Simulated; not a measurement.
# SiH3+ (triplet): inputs that go wrong at distance Si1–H3 = 1.372 Å

3 inputs are run for SiH3+ (triplet) as typed; the log has to tell whether the result can be used and what must change.

Program: an electronic-structure code, Gaussian basis. Level of theory: the settings change from run to run. These are calculated values, not measurements.

15 further runs of the same task are left out: 11 that didn't finish, 4 set aside as unsound or not needed.

### 1 What is computed

The geometry derives from a PBE0/def2-TZVP stationary point (not a proven minimum). One bond is set to the value named and the two fragments are kept rigid.

4 atoms, charge 1, spin multiplicity 3.

Atoms are counted from 1 here; the program's logs count them from 0.

Bond lengths: Si1–H2 1.492 Å, Si1–H3 1.372 Å, Si1–H4 1.694 Å. Angles: H2–Si1–H3 105.3°, H2–Si1–H4 105.3°, H3–Si1–H4 30.1°.

### 2 Input 1

in.yaml

```yaml
crystal:
  periodic: [false, false, false]
  atoms:
    - {symbol: Si, position_ang: [0.002706, 0.065203, -0.068937]}
    - {symbol: H, position_ang: [0.002706, -1.227944, -0.813669]}
    - {symbol: H, position_ang: [0.358517, -0.256666, 1.216436]}
    - {symbol: H, position_ang: [-0.436615, -0.332209, 1.518117]}
basis:
  gaussian: {orbitals: cc-pVDZ}
total_charge: 1
magnetization: {spin_polarized: false, initial_magnetization: 2}
correlation: {method: fic_mrcisd_q, electrons: valence, active_space: {window: {electrons: 4, orbitals: 4}, states: [{multiplicity: 3, weights: [1, 1]}], root: 2}}
```

Launch:

```sh
$ dft run in.yaml --threads 1 --pin off --events-out ev --progress --plain --max-ram 2393MiB
```

Standard output:

```text
Error: the active space averages no state 2, counted from zero
```

Run time: 0.03 s. Hardware: 1 thread of AMD EPYC 7B13, shared host.

Diagnosis: The run was refused. The root asked for lies beyond the states averaged. Fix: average more states or name a lower root.

### 3 Input 2

in.yaml

```yaml
crystal:
  periodic: [false, false, false]
  atoms:
    - {symbol: Si, position_ang: [0.002706, 0.065203, -0.068937]}
    - {symbol: H, position_ang: [0.002706, -1.227944, -0.813669]}
    - {symbol: H, position_ang: [0.358517, -0.256666, 1.216436]}
    - {symbol: H, position_ang: [-0.436615, -0.332209, 1.518117]}
basis:
  gaussian: {orbitals: cc-pVDZ}
total_charge: 1
magnetization: {spin_polarized: true, initial_magnetization: 3}
correlation: {method: ccsd, electrons: outside_noble_gas}
```

The command is unchanged.

Standard output:

```text
Error: a molecule whose nuclei and cores have a total charge of 17 cannot have a net charge of 1 together with 3 unpaired electrons
```

Run time: 0.03 s. Hardware: 1 thread of AMD EPYC 7B13, shared host.

What is wrong: The run was refused. The number of unpaired electrons doesn't fit the electron count. Cure: make charge and initial_magnetization agree.

### 4 Input 3

in.yaml

```yaml
crystal:
  periodic: [false, false, false]
  atoms:
    - {symbol: Si, position_ang: [0.002706, 0.065203, -0.068937]}
    - {symbol: H, position_ang: [0.002706, -1.227944, -0.813669]}
    - {symbol: H, position_ang: [0.358517, -0.256666, 1.216436]}
    - {symbol: H, position_ang: [-0.436615, -0.332209, 1.518117]}
basis:
  gaussian: {orbitals: cc-pVDZ}
total_charge: 1
magnetization: {spin_polarized: false, initial_magnetization: 2}
correlation: {method: sc_nevpt2, electrons: valence, active_space: {window: {electrons: 4, orbitals: 4}, states: [{multiplicity: 3, irrep: 12, weights: [1]}]}}
accuracy: high
```

Same command.

Standard output:

```text
Functional definition: HF
  name "HF"
  cite "Fock, Z. Phys. 61, 126 (1930) doi:10.1007/BF01340294"
  parent pbe
  exchange = exact_x
  correlation = 0
696 factors; integrals over basis functions are off by at most 3.6e-9 eV
mean field evaluation 1: about -7896.4822 eV, gradient 8.7e0 eV
mean field evaluation 2: about -7896.4949 eV, gradient 8.7e0 eV
mean field evaluation 4: about -7897.2252 eV, gradient 6.1e-1 eV
mean field evaluation 8: about -7897.2341 eV, gradient 2.6e-3 eV
mean field -7897.23405843 eV, -290.2179987096 hartree, gradient 1.9e-8 eV, S^2 2.000000; 0 other end points of the search recorded, 0 dependent functions left out
reference -7897.23405843 eV, -290.2179987096 hartree; 9, 7 occupied and 24, 26 virtual orbitals, 696 factors
Error: the irrep 12 is not accepted for these orbitals, which take A, or 1 to 1
```

Wall time 0.39 s (1 thread of AMD EPYC 7B13, shared host).

Diagnosis: The run stopped with an error. The symmetry label isn't in the molecule's group. To mend it, name an irrep that the log lists.

### 5 How the runs ended

| input | level | ended | cause | time |
| --- | --- | --- | --- | --- |
| 1 | MRCISD+Q(4,4)/cc-pVDZ | refused | the root asked for lies beyond the states averaged | 0.03 s |
| 2 | CCSD on UHF/cc-pVDZ | refused | the number of unpaired electrons doesn't fit the electron count | 0.03 s |
| 3 | NEVPT2(4,4)/cc-pVDZ | stopped by an error | the symmetry label isn't in the molecule's group | 0.39 s |

2 refused, 1 stopped by an error.
